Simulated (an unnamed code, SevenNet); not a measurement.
# Elastic constant C11 of antiferromagnetic bcc Cr: levels of theory against measurement

Reference value: 394 GPa (measured, 4 K, no zero-point or thermal correction; as tabulated in Bienvenu et al. (2020), arXiv:2105.09651).

| level (code) | value (GPa) | cell (Å³/atom) | difference (%) |
|---|---|---|---|
| SevenNet-0 (SevenNet) | 365 | 11.63 | -7.4 |
| LDA (unnamed code) | 569 | 10.84 | +44 |
| PBE (unnamed code) | 432 | 11.77 | +9.6 |
| PBEsol (unnamed code) | 534 | 11.14 | +36 |

Nearest, and too close to rank with a margin of 5.0 % (twice that across the reference) picked here for doubts on the reference and the settings, and for temperature and zero-point motion: SevenNet-0 (-7.4 %), PBE (+9.6 %). LDA (+44 %) misses by most. Within 10 %: SevenNet-0, PBE. The LDA and PBEsol values belong to nonmagnetic Cr, not to the antiferromagnetic state that was measured.

The measured value isn't corrected to a static lattice, so vibrations enter the comparison. Spin-polarised runs: PBE (opposed moments). With LDA and PBEsol the moments vanished, and the crystal was run without spin. LDA, PBE, PBEsol: shear constants of such metals converge slowly with the k mesh. PBE: the commensurate order stands in for chromium's spin-density wave. Each level is taken at its own relaxed cell. The unnamed code's density-functional and Hartree–Fock values are scalar-relativistic unless marked +SOC, with PAW data made under PBE.

Machine-learned potentials (SevenNet-0) are trained on DFT data, which may include these solids.

Differences are worked out from the printed values.

The unnamed code is an electronic-structure program.
